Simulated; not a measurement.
# SiH5 (doublet): PBE, r2SCAN, PBE0, B3LYP, CAM-B3LYP, wB97X-V, wB97M-V, B2PLYP, RPA-PBE over a scan of the distance Si1–H5 along a hydrogen transfer, 6-31G

How well do these functionals follow the top wave-function level for SiH5 (doublet) over a scan of the distance Si1–H5 along a hydrogen transfer?

The runs use an electronic-structure code, Gaussian basis; 6-31G, all electrons in the functionals, frozen cores in the correlation of double hybrids and RPA.

Plan: PBE, r2SCAN, PBE0, B3LYP, CAM-B3LYP, wB97X-V, wB97M-V, B2PLYP, RPA-PBE, at 1.381 Å; 1.485 Å; 1.575 Å; 1.665 Å; 1.755 Å; 1.845 Å; 1.935 Å; 2.025 Å; 2.115 Å (not every functional at every point).

13 further runs of the same task are left out: 2 that didn't finish, 11 set aside as unsound or not needed.

## (1) What is computed

The geometry derives from fragments relaxed apart (PBE0/def2-TZVP) and kept rigid, so it is no stationary point. A hydrogen atom is moved between rigid fragments.

6 atoms, charge 0, spin multiplicity 2.

Atoms are counted from 1 here; the program's logs count them from 0.

Bond lengths: Si1–H2 1.485 Å, Si1–H3 1.485 Å, Si1–H4 1.485 Å, Si1–H5 1.485 Å. Angles: H2–Si1–H3 109.5°, H2–Si1–H4 109.5°, H2–Si1–H5 109.5°, H3–Si1–H4 109.5°, H3–Si1–H5 109.5°, H4–Si1–H5 109.5°.

No dispersion term is added; wB97X-V, wB97M-V hold VV10 nonlocal correlation. B3LYP takes the VWN-RPA correlation.

The geometry shown and the zero of energy belong to the point 1.485 Å. The yardstick, FCI, and other wave-function levels (R restricted, U unrestricted, valence and pair active spaces) come from earlier runs.

## (2) PBE, 1.485 Å

in.yaml reads:

```yaml
crystal:
  periodic: [false, false, false]
  atoms:
    - {symbol: Si, position_ang: [-0.087025, 0.000000, 0.000000]}
    - {symbol: H, position_ang: [-0.581896, 1.399708, 0.000000]}
    - {symbol: H, position_ang: [-0.581896, -0.699854, 1.212183]}
    - {symbol: H, position_ang: [-0.581896, -0.699854, -1.212183]}
    - {symbol: H, position_ang: [1.397590, 0.000000, 0.000000]}
    - {symbol: H, position_ang: [2.772975, 0.000000, 0.000000]}
basis:
  gaussian: {orbitals: 6-31G}
magnetization: {spin_polarized: true, initial_magnetization: 1}
hamiltonian: {xc: {name: PBE}}
output: {orbitals: {seedname: orbitals}}
```

Command:

```bash
$ dft run in.yaml --threads 1 --pin off --events-out ev --progress --plain --max-ram 2393MiB
```

What it wrote, cut to the lines that bear on the results:

```text
Functional definition: PBE
  name "PBE"
  cite "Perdew, Burke & Ernzerhof, Phys. Rev. Lett. 77, 3865 (1996) doi:10.1103/PhysRevLett.77.3865"
  parent pbe
[...]
300 factors; integrals over basis functions are off by at most 3.9e-4 eV
[...]
mean field -7949.99217072 eV, -292.1568235758 hartree, gradient 3.4e-5 eV, S^2 0.752269; 0 other end points of the search recorded, 0 dependent functions left out
reference -7949.99220368 eV, -292.1568247869 hartree; 10, 9 occupied and 13, 14 virtual orbitals, 300 factors
Total energy: -7949.99220368 eV, -292.1568247869 hartree
```

Run time: 0.36 s. Hardware: 1 thread of Intel Xeon 6975P-C, shared host.

From the report: ⟨S²⟩ of the determinant 0.752 (pure doublet: 0.75).

## (3) PBE, 1.575 Å

in.yaml reads:

```yaml
crystal:
  periodic: [false, false, false]
  atoms:
    - {symbol: Si, position_ang: [-0.089775, 0.000000, 0.000000]}
    - {symbol: H, position_ang: [-0.584647, 1.399708, 0.000000]}
    - {symbol: H, position_ang: [-0.584646, -0.699854, 1.212183]}
    - {symbol: H, position_ang: [-0.584647, -0.699854, -1.212183]}
    - {symbol: H, position_ang: [1.485225, 0.000000, 0.000000]}
    - {symbol: H, position_ang: [2.770225, 0.000000, 0.000000]}
basis:
  gaussian: {orbitals: 6-31G}
magnetization: {spin_polarized: true, initial_magnetization: 1}
hamiltonian: {xc: {name: PBE}}
output: {orbitals: {seedname: orbitals}}
```

Same command.

What it wrote, cut to the lines that bear on the results:

```text
Functional definition: PBE
  name "PBE"
  cite "Perdew, Burke & Ernzerhof, Phys. Rev. Lett. 77, 3865 (1996) doi:10.1103/PhysRevLett.77.3865"
  parent pbe
[...]
300 factors; integrals over basis functions are off by at most 5.2e-4 eV
[...]
mean field -7950.06704640 eV, -292.1595752061 hartree, gradient 5.0e-5 eV, S^2 0.753696; 0 other end points of the search recorded, 0 dependent functions left out
reference -7950.06707930 eV, -292.1595764152 hartree; 10, 9 occupied and 13, 14 virtual orbitals, 300 factors
Total energy: -7950.06707930 eV, -292.1595764152 hartree
```

Run time: 0.39 s. Hardware: 1 thread of Intel Xeon 6975P-C, shared host.

From the report: ⟨S²⟩ of the determinant 0.754 (pure doublet: 0.75).

From 1.485 Å: -74.9 meV.

## (4) PBE, 1.665 Å

in.yaml reads:

```yaml
crystal:
  periodic: [false, false, false]
  atoms:
    - {symbol: Si, position_ang: [-0.092513, 0.000000, 0.000000]}
    - {symbol: H, position_ang: [-0.587385, 1.399708, 0.000000]}
    - {symbol: H, position_ang: [-0.587385, -0.699854, 1.212183]}
    - {symbol: H, position_ang: [-0.587385, -0.699854, -1.212183]}
    - {symbol: H, position_ang: [1.572487, 0.000000, 0.000000]}
    - {symbol: H, position_ang: [2.767487, 0.000000, 0.000000]}
basis:
  gaussian: {orbitals: 6-31G}
magnetization: {spin_polarized: true, initial_magnetization: 1}
hamiltonian: {xc: {name: PBE}}
output: {orbitals: {seedname: orbitals}}
```

Launched as before.

What it wrote, cut to the lines that bear on the results:

```text
Functional definition: PBE
  name "PBE"
  cite "Perdew, Burke & Ernzerhof, Phys. Rev. Lett. 77, 3865 (1996) doi:10.1103/PhysRevLett.77.3865"
  parent pbe
[...]
300 factors; integrals over basis functions are off by at most 6.1e-4 eV
[...]
mean field -7950.10699893 eV, -292.1610434345 hartree, gradient 6.0e-5 eV, S^2 0.755324; 0 other end points of the search recorded, 0 dependent functions left out
reference -7950.10703182 eV, -292.1610446432 hartree; 10, 9 occupied and 13, 14 virtual orbitals, 300 factors
Total energy: -7950.10703182 eV, -292.1610446432 hartree
```

Run time: 0.48 s. Hardware: 1 thread of Intel Xeon 6975P-C, shared host.

From the report: ⟨S²⟩ of the determinant 0.755 (pure doublet: 0.75).

From 1.485 Å: -114.8 meV.

## (5) PBE, 1.755 Å

in.yaml reads:

```yaml
crystal:
  periodic: [false, false, false]
  atoms:
    - {symbol: Si, position_ang: [-0.095252, 0.000000, 0.000000]}
    - {symbol: H, position_ang: [-0.590124, 1.399708, 0.000000]}
    - {symbol: H, position_ang: [-0.590123, -0.699854, 1.212183]}
    - {symbol: H, position_ang: [-0.590124, -0.699854, -1.212183]}
    - {symbol: H, position_ang: [1.659748, 0.000000, 0.000000]}
    - {symbol: H, position_ang: [2.764748, 0.000000, 0.000000]}
basis:
  gaussian: {orbitals: 6-31G}
magnetization: {spin_polarized: true, initial_magnetization: 1}
hamiltonian: {xc: {name: PBE}}
output: {orbitals: {seedname: orbitals}}
```

The command is unchanged.

What it wrote, cut to the lines that bear on the results:

```text
Functional definition: PBE
  name "PBE"
  cite "Perdew, Burke & Ernzerhof, Phys. Rev. Lett. 77, 3865 (1996) doi:10.1103/PhysRevLett.77.3865"
  parent pbe
[...]
300 factors; integrals over basis functions are off by at most 6.4e-4 eV
[...]
mean field -7950.16541178 eV, -292.1631900673 hartree, gradient 3.0e-5 eV, S^2 0.756348; 0 other end points of the search recorded, 0 dependent functions left out
reference -7950.16544463 eV, -292.1631912744 hartree; 10, 9 occupied and 13, 14 virtual orbitals, 300 factors
Total energy: -7950.16544463 eV, -292.1631912744 hartree
```

Wall time 0.39 s (1 thread of Intel Xeon 6975P-C, shared host).

From the report: ⟨S²⟩ of the determinant 0.756 (pure doublet: 0.75).

From 1.485 Å: -173.2 meV.

## (6) r2SCAN, 1.485 Å

in.yaml reads:

```yaml
crystal:
  periodic: [false, false, false]
  atoms:
    - {symbol: Si, position_ang: [-0.087025, 0.000000, 0.000000]}
    - {symbol: H, position_ang: [-0.581896, 1.399708, 0.000000]}
    - {symbol: H, position_ang: [-0.581896, -0.699854, 1.212183]}
    - {symbol: H, position_ang: [-0.581896, -0.699854, -1.212183]}
    - {symbol: H, position_ang: [1.397590, 0.000000, 0.000000]}
    - {symbol: H, position_ang: [2.772975, 0.000000, 0.000000]}
basis:
  gaussian: {orbitals: 6-31G}
magnetization: {spin_polarized: true, initial_magnetization: 1}
hamiltonian: {xc: {name: r2SCAN}}
```

Same command.

What it wrote, cut to the lines that bear on the results:

```text
Functional definition: r2SCAN
  name "r2SCAN"
  cite "Furness, Kaplan, Ning, Perdew & Sun, J. Phys. Chem. Lett. 11, 8208 (2020) doi:10.1021/acs.jpclett.0c02405"
  cite "Furness, Kaplan, Ning, Perdew & Sun, J. Phys. Chem. Lett. 11, 9248 (2020) doi:10.1021/acs.jpclett.0c03077"
  parent r2scan
[...]
300 factors; integrals over basis functions are off by at most 3.9e-4 eV
[...]
mean field -7953.64366503 eV, -292.2910135166 hartree, gradient 1.5e-5 eV, S^2 0.754087; 0 other end points of the search recorded, 0 dependent functions left out
reference -7953.64367451 eV, -292.2910138649 hartree; 10, 9 occupied and 13, 14 virtual orbitals, 300 factors
Total energy: -7953.64367451 eV, -292.2910138649 hartree
```

Run time: 0.75 s. Hardware: 1 thread of Intel Xeon 6975P-C, shared host.

From the report: ⟨S²⟩ of the determinant 0.754 (pure doublet: 0.75).

## (7) r2SCAN, 1.575 Å

in.yaml reads:

```yaml
crystal:
  periodic: [false, false, false]
  atoms:
    - {symbol: Si, position_ang: [-0.089775, 0.000000, 0.000000]}
    - {symbol: H, position_ang: [-0.584647, 1.399708, 0.000000]}
    - {symbol: H, position_ang: [-0.584646, -0.699854, 1.212183]}
    - {symbol: H, position_ang: [-0.584647, -0.699854, -1.212183]}
    - {symbol: H, position_ang: [1.485225, 0.000000, 0.000000]}
    - {symbol: H, position_ang: [2.770225, 0.000000, 0.000000]}
basis:
  gaussian: {orbitals: 6-31G}
magnetization: {spin_polarized: true, initial_magnetization: 1}
hamiltonian: {xc: {name: r2SCAN}}
output: {forces: true}
```

Launched as before.

What it wrote:

```text
Functional definition: r2SCAN
  name "r2SCAN"
  cite "Furness, Kaplan, Ning, Perdew & Sun, J. Phys. Chem. Lett. 11, 8208 (2020) doi:10.1021/acs.jpclett.0c02405"
  cite "Furness, Kaplan, Ning, Perdew & Sun, J. Phys. Chem. Lett. 11, 9248 (2020) doi:10.1021/acs.jpclett.0c03077"
  parent r2scan
  parameter k0 = 0.174
  parameter k1 = 0.065
  parameter a1 = 4.9479
  exchange = r2scan_x(k0 = k0, k1 = k1, a1 = a1)
  correlation = r2scan_c
300 factors; integrals over basis functions are off by at most 5.2e-4 eV
mean field evaluation 1: about -7953.3938 eV, gradient 5.0e0 eV
mean field evaluation 2: about -7953.6612 eV, gradient 1.9e0 eV
mean field evaluation 4: about -7953.7060 eV, gradient 1.6e-1 eV
mean field evaluation 8: about -7953.7004 eV, gradient 5.1e-3 eV
mean field -7953.70043467 eV, -292.2930997624 hartree, gradient 2.8e-5 eV, S^2 0.756820; 0 other end points of the search recorded, 0 dependent functions left out
the calculation of the forces begins
reference -7953.70044423 eV, -292.2931001137 hartree; 10, 9 occupied and 13, 14 virtual orbitals, 300 factors
Total energy: -7953.70044423 eV, -292.2931001137 hartree
Atom 0 at    -0.089775     0.000000     0.000000 Å, force     0.057522     0.000077    -0.000000 eV/Å
Atom 1 at    -0.584647     1.399708     0.000000 Å, force    -0.062773     0.303885     0.000000 eV/Å
Atom 2 at    -0.584646    -0.699854     1.212183 Å, force    -0.062767    -0.151975     0.263219 eV/Å
Atom 3 at    -0.584647    -0.699854    -1.212183 Å, force    -0.062767    -0.151975    -0.263219 eV/Å
Atom 4 at     1.485225     0.000000     0.000000 Å, force     0.279108     0.000003    -0.000000 eV/Å
Atom 5 at     2.770225     0.000000     0.000000 Å, force    -0.148323    -0.000015     0.000000 eV/Å
Dipole moment:    -0.087475    -0.000001     0.000000 e Å
```

Run time: 0.84 s. Hardware: 1 thread of Intel Xeon 6975P-C, shared host.

From the report: ⟨S²⟩ of the determinant 0.757 (pure doublet: 0.75).

From 1.485 Å: -56.8 meV.

## (8) r2SCAN, 1.665 Å

in.yaml reads:

```yaml
crystal:
  periodic: [false, false, false]
  atoms:
    - {symbol: Si, position_ang: [-0.092513, 0.000000, 0.000000]}
    - {symbol: H, position_ang: [-0.587385, 1.399708, 0.000000]}
    - {symbol: H, position_ang: [-0.587385, -0.699854, 1.212183]}
    - {symbol: H, position_ang: [-0.587385, -0.699854, -1.212183]}
    - {symbol: H, position_ang: [1.572487, 0.000000, 0.000000]}
    - {symbol: H, position_ang: [2.767487, 0.000000, 0.000000]}
basis:
  gaussian: {orbitals: 6-31G}
magnetization: {spin_polarized: true, initial_magnetization: 1}
hamiltonian: {xc: {name: r2SCAN}}
```

Same command.

What it wrote, cut to the lines that bear on the results:

```text
Functional definition: r2SCAN
  name "r2SCAN"
  cite "Furness, Kaplan, Ning, Perdew & Sun, J. Phys. Chem. Lett. 11, 8208 (2020) doi:10.1021/acs.jpclett.0c02405"
  cite "Furness, Kaplan, Ning, Perdew & Sun, J. Phys. Chem. Lett. 11, 9248 (2020) doi:10.1021/acs.jpclett.0c03077"
  parent r2scan
[...]
300 factors; integrals over basis functions are off by at most 6.1e-4 eV
[...]
mean field -7953.71635771 eV, -292.2936849232 hartree, gradient 5.7e-6 eV, S^2 0.760490; 0 other end points of the search recorded, 0 dependent functions left out
reference -7953.71636745 eV, -292.2936852810 hartree; 10, 9 occupied and 13, 14 virtual orbitals, 300 factors
Total energy: -7953.71636745 eV, -292.2936852810 hartree
```

Wall time 0.81 s (1 thread of Intel Xeon 6975P-C, shared host).

From the report: ⟨S²⟩ of the determinant 0.760 (pure doublet: 0.75).

From 1.485 Å: -72.7 meV.

## (9) r2SCAN, 1.755 Å

in.yaml reads:

```yaml
crystal:
  periodic: [false, false, false]
  atoms:
    - {symbol: Si, position_ang: [-0.095252, 0.000000, 0.000000]}
    - {symbol: H, position_ang: [-0.590124, 1.399708, 0.000000]}
    - {symbol: H, position_ang: [-0.590123, -0.699854, 1.212183]}
    - {symbol: H, position_ang: [-0.590124, -0.699854, -1.212183]}
    - {symbol: H, position_ang: [1.659748, 0.000000, 0.000000]}
    - {symbol: H, position_ang: [2.764748, 0.000000, 0.000000]}
basis:
  gaussian: {orbitals: 6-31G}
magnetization: {spin_polarized: true, initial_magnetization: 1}
hamiltonian: {xc: {name: r2SCAN}}
output: {forces: true}
```

The command is unchanged.

What it wrote:

```text
Functional definition: r2SCAN
  name "r2SCAN"
  cite "Furness, Kaplan, Ning, Perdew & Sun, J. Phys. Chem. Lett. 11, 8208 (2020) doi:10.1021/acs.jpclett.0c02405"
  cite "Furness, Kaplan, Ning, Perdew & Sun, J. Phys. Chem. Lett. 11, 9248 (2020) doi:10.1021/acs.jpclett.0c03077"
  parent r2scan
  parameter k0 = 0.174
  parameter k1 = 0.065
  parameter a1 = 4.9479
  exchange = r2scan_x(k0 = k0, k1 = k1, a1 = a1)
  correlation = r2scan_c
300 factors; integrals over basis functions are off by at most 6.4e-4 eV
mean field evaluation 1: about -7953.4871 eV, gradient 4.7e0 eV
mean field evaluation 2: about -7953.7124 eV, gradient 1.8e0 eV
mean field evaluation 4: about -7953.7564 eV, gradient 2.5e-1 eV
mean field evaluation 8: about -7953.7516 eV, gradient 1.1e-2 eV
mean field evaluation 16: about -7953.7516 eV, gradient 7.4e-6 eV
mean field -7953.75162178 eV, -292.2949808540 hartree, gradient 7.4e-6 eV, S^2 0.763559; 0 other end points of the search recorded, 0 dependent functions left out
the calculation of the forces begins
reference -7953.75163175 eV, -292.2949812203 hartree; 10, 9 occupied and 13, 14 virtual orbitals, 300 factors
Total energy: -7953.75163175 eV, -292.2949812203 hartree
Atom 0 at    -0.095252     0.000000     0.000000 Å, force     0.487914     0.000105    -0.000000 eV/Å
Atom 1 at    -0.590124     1.399708     0.000000 Å, force    -0.035192     0.331845     0.000000 eV/Å
Atom 2 at    -0.590123    -0.699854     1.212183 Å, force    -0.035176    -0.165956     0.287430 eV/Å
Atom 3 at    -0.590124    -0.699854    -1.212183 Å, force    -0.035176    -0.165956    -0.287430 eV/Å
Atom 4 at     1.659748     0.000000     0.000000 Å, force     0.669828    -0.000047    -0.000000 eV/Å
Atom 5 at     2.764748     0.000000     0.000000 Å, force    -1.052198     0.000009     0.000000 eV/Å
Dipole moment:    -0.078406     0.000002     0.000000 e Å
```

Wall time 0.99 s (1 thread of Intel Xeon 6975P-C, shared host).

From the report: ⟨S²⟩ of the determinant 0.764 (pure doublet: 0.75).

From 1.485 Å: -108.0 meV.

## (10) PBE0, 1.485 Å

in.yaml reads:

```yaml
crystal:
  periodic: [false, false, false]
  atoms:
    - {symbol: Si, position_ang: [-0.087025, 0.000000, 0.000000]}
    - {symbol: H, position_ang: [-0.581896, 1.399708, 0.000000]}
    - {symbol: H, position_ang: [-0.581896, -0.699854, 1.212183]}
    - {symbol: H, position_ang: [-0.581896, -0.699854, -1.212183]}
    - {symbol: H, position_ang: [1.397590, 0.000000, 0.000000]}
    - {symbol: H, position_ang: [2.772975, 0.000000, 0.000000]}
basis:
  gaussian: {orbitals: 6-31G}
magnetization: {spin_polarized: true, initial_magnetization: 1}
hamiltonian: {xc: {name: PBE0}}
output: {orbitals: {seedname: orbitals}}
```

The command is unchanged.

What it wrote, cut to the lines that bear on the results:

```text
Functional definition: PBE0
  name "PBE0"
  cite "Adamo & Barone, J. Chem. Phys. 110, 6158 (1999) doi:10.1063/1.478522"
  cite "Perdew, Burke & Ernzerhof, Phys. Rev. Lett. 77, 3865 (1996) doi:10.1103/PhysRevLett.77.3865"
  parent pbe
[...]
300 factors; integrals over basis functions are off by at most 3.9e-4 eV
[...]
mean field -7950.85071507 eV, -292.1883744986 hartree, gradient 3.0e-5 eV, S^2 0.753454; 0 other end points of the search recorded, 0 dependent functions left out
reference -7950.85073955 eV, -292.1883753982 hartree; 10, 9 occupied and 13, 14 virtual orbitals, 300 factors
Total energy: -7950.85073955 eV, -292.1883753982 hartree
```

Wall time 0.42 s (1 thread of Intel Xeon 6975P-C, shared host).

From the report: ⟨S²⟩ of the determinant 0.753 (pure doublet: 0.75).

## (11) PBE0, 1.575 Å

in.yaml reads:

```yaml
crystal:
  periodic: [false, false, false]
  atoms:
    - {symbol: Si, position_ang: [-0.089775, 0.000000, 0.000000]}
    - {symbol: H, position_ang: [-0.584647, 1.399708, 0.000000]}
    - {symbol: H, position_ang: [-0.584646, -0.699854, 1.212183]}
    - {symbol: H, position_ang: [-0.584647, -0.699854, -1.212183]}
    - {symbol: H, position_ang: [1.485225, 0.000000, 0.000000]}
    - {symbol: H, position_ang: [2.770225, 0.000000, 0.000000]}
basis:
  gaussian: {orbitals: 6-31G}
magnetization: {spin_polarized: true, initial_magnetization: 1}
hamiltonian: {xc: {name: PBE0}}
output: {forces: true, orbitals: {seedname: orbitals}}
```

The command is unchanged.

What it wrote:

```text
Functional definition: PBE0
  name "PBE0"
  cite "Adamo & Barone, J. Chem. Phys. 110, 6158 (1999) doi:10.1063/1.478522"
  cite "Perdew, Burke & Ernzerhof, Phys. Rev. Lett. 77, 3865 (1996) doi:10.1103/PhysRevLett.77.3865"
  parent pbe
  parameter a = 0.25
  parameter kappa = 0.804
  parameter beta = 0.06672455060314922
  exchange = (1 - a)*pbe_x(kappa = kappa, mu = beta*pi^2/3) + a*exact_x
  correlation = pbe_c(beta = beta)
300 factors; integrals over basis functions are off by at most 5.2e-4 eV
mean field evaluation 1: about -7950.6597 eV, gradient 3.9e0 eV
mean field evaluation 2: about -7950.8634 eV, gradient 1.4e0 eV
mean field evaluation 4: about -7950.8976 eV, gradient 1.7e-1 eV
mean field evaluation 8: about -7950.8965 eV, gradient 1.4e-3 eV
mean field -7950.89650942 eV, -292.1900574100 hartree, gradient 3.9e-5 eV, S^2 0.756092; 0 other end points of the search recorded, 0 dependent functions left out
the calculation of the forces begins
reference -7950.89653397 eV, -292.1900583121 hartree; 10, 9 occupied and 13, 14 virtual orbitals, 300 factors
Total energy: -7950.89653397 eV, -292.1900583121 hartree
Atom 0 at    -0.089775     0.000000     0.000000 Å, force     0.134082     0.000008    -0.000000 eV/Å
Atom 1 at    -0.584647     1.399708     0.000000 Å, force    -0.072710     0.324434     0.000000 eV/Å
Atom 2 at    -0.584646    -0.699854     1.212183 Å, force    -0.072711    -0.162220     0.280960 eV/Å
Atom 3 at    -0.584647    -0.699854    -1.212183 Å, force    -0.072711    -0.162220    -0.280960 eV/Å
Atom 4 at     1.485225     0.000000     0.000000 Å, force     0.189106     0.000000    -0.000000 eV/Å
Atom 5 at     2.770225     0.000000     0.000000 Å, force    -0.105057    -0.000001     0.000000 eV/Å
Dipole moment:    -0.081811     0.000000     0.000000 e Å
```

Run time: 0.45 s. Hardware: 1 thread of Intel Xeon 6975P-C, shared host.

From the report: ⟨S²⟩ of the determinant 0.756 (pure doublet: 0.75).

From 1.485 Å: -45.8 meV.

Orbitals, density, ELF and potential are computed afterwards from the orbital file.

Frontier orbitals at PBE0/6-31G (alpha spin), with the share of their density that lies nearest to each atom:

| orbital | energy (eV) | lies on |
| --- | --- | --- |
| HOMO | -6.80 | H6 54 %; H5 18 %; Si1 15 % |
| LUMO | 1.64 | 4 H atoms about 22 % each; Si1 12 % |

ELF in a plane through or near 3 of the atoms.

Ten even steps from '0' (0.00) to '9' (1.00):
```
0000000000000000000000000000
0000000000000000000000000000
0000000000000000000000000000
0000000003454100000000000000
0000000048998410000000000000
0000000268998520000001000000
0000000258998631100136610000
0000000147887655542589983000
0000000126622148985899998000
0000000025257519996999999100
0000000025255519996999999100
0000000126611148985899998000
0000000147887655542589983000
0000000258998631100136510000
0000000268998520000001000000
0000000148888410000000000000
0000000003454100000000000000
0000000000000000000000000000
0000000000000000000000000000
0000000000000000000000000000
```
The map spans 9.9 Å across and 7.6 Å up, centred on the molecule. Atoms in the plane (x, y in Å): Si1 (-0.5, 0.0), H5 (1.1, 0.0), H6 (2.4, 0.0).

log10 of the density (e/Å³) in the same plane.

Ten even steps from ' ' (-4.0) to '@' (1.8):
```
                                                        
                                                        
                  ..........                            
              ..::::::--::::::..                        
            ..::::----====----::::......                
          ....::--====++++====----::::::::::::..        
          ..::--==++++++++++====------------::::..      
          ..::--==++++****++++++++============--::..    
          ..::--==++****##********++++++++++==----....  
          ..::--==++**%%@@%%****************++==--::..  
          ..::--==++**%%@@%%****************++==--::..  
          ..::--==++**************++++++++++==----....  
          ..::--==++++****++++++++============--::..    
          ..::--==++++++++++====--------------::..      
          ....::--====++++====----::::::::::::..        
            ..::::----====----::::........              
              ..::::::--::::::..                        
                  ..........                            
                                                        
                                                        
```
The map spans 9.9 Å across and 7.6 Å up, centred on the molecule. Atoms in the plane (x, y in Å): Si1 (-0.5, 0.0), H5 (1.1, 0.0), H6 (2.4, 0.0).

On the surface of density 0.002 e/bohr³ the electrostatic potential runs from -0.12 to 0.84 V.

The spin density lies nearest to H6 69 %; Si1 12 %; H5 12 %.

[end of part 1 of 3]
